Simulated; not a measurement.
# YB₂: computed property card

YB₂:
```
CELL_PARAMETERS angstrom
      3.24715     0.00000     0.00000
     -1.62358     2.81211     0.00000
      0.00000     0.00000     3.79922
ATOMIC_POSITIONS crystal
  Y  0.00000 0.00000 0.00000
  B  0.33333 0.66667 0.50000
  B  0.66667 0.33333 0.50000
```

Space group P6/mmm (No. 191); conventional cell a = b = 3.2472 Å, c = 3.7992 Å, α = β = 90.00°, γ = 120.00°.

Method: the unnamed program at the LDA level (PAW). Structure relaxed to zero pressure with the same functional. Other levels are named where they apply.

**Cell and energy**

- Volume per atom = 11.56 Å³
- Density = 5.29 g/cm³
- Formation energy from the elements (no fitted shifts) = -0.64 eV/atom

**Electronic structure**

Electronic character: metallic (no gap)
Density of states at the Fermi level: 0.33 states/eV per atom (mean over ±0.08 eV)

**Mechanics**

Bulk modulus (Birch–Murnaghan fit): 180 GPa
Pressure derivative B′: 3.4
Elastic constants (relaxed ions, GPa): C11 = 388, C12 = 54.1, C13 = 92.4, C33 = 366, C44 = 178
Mechanical stability: stable (all eigenvalues of C positive)
Hill bulk and shear moduli: 180 and 164 GPa
Young's modulus: 377 GPa
Poisson's ratio: 0.15
Debye temperature from the elastic constants: 805 K

**Phonons**

- Highest zone-centre frequency: 18.79 THz
- Zone-centre stability: no imaginary mode at Γ

Measured values beside these (the calculation is for a static lattice, so differences also hold thermal and zero-point effects unless the basis says static lattice):

| quantity | measured | LDA | basis and source |
|---|---|---|---|
| ΔH_f (eV/atom) | -0.37 | -0.64 | room temperature; 298 K; as given in Amanda Wang, Ryan Kingsbury, Matthew McDermott et al., Scientific Reports (2021), doi:10.1038/s41598-021-94550-5 |

The first step of the workflow began from a Materials Project structure, measured or hypothetical; the Crystallography Open Database files this formula in space group No. 191, but the cells were not matched. Whether it is the stable phase at ambient conditions was not checked. Symmetry was held in the LDA relaxation. The run is not spin-polarised. As this level gives no gap, shear constants depend on the k-mesh and smearing (Fermi–Dirac, 0.1 eV here). As this level gives no gap, phonon frequencies hold no LO–TO term and depend on the k-mesh and smearing (Fermi–Dirac, 0.1 eV here). On the denser mesh and wider smearing of the elastic run this cell carries a stress of 0.4 GPa. The references are the lowest solids computed at this level, not always the standard phases. Scalar-relativistic: spin–orbit coupling is off unless named, which matters more the heavier the elements.

Potentials: the later of the program's two PAW sets.
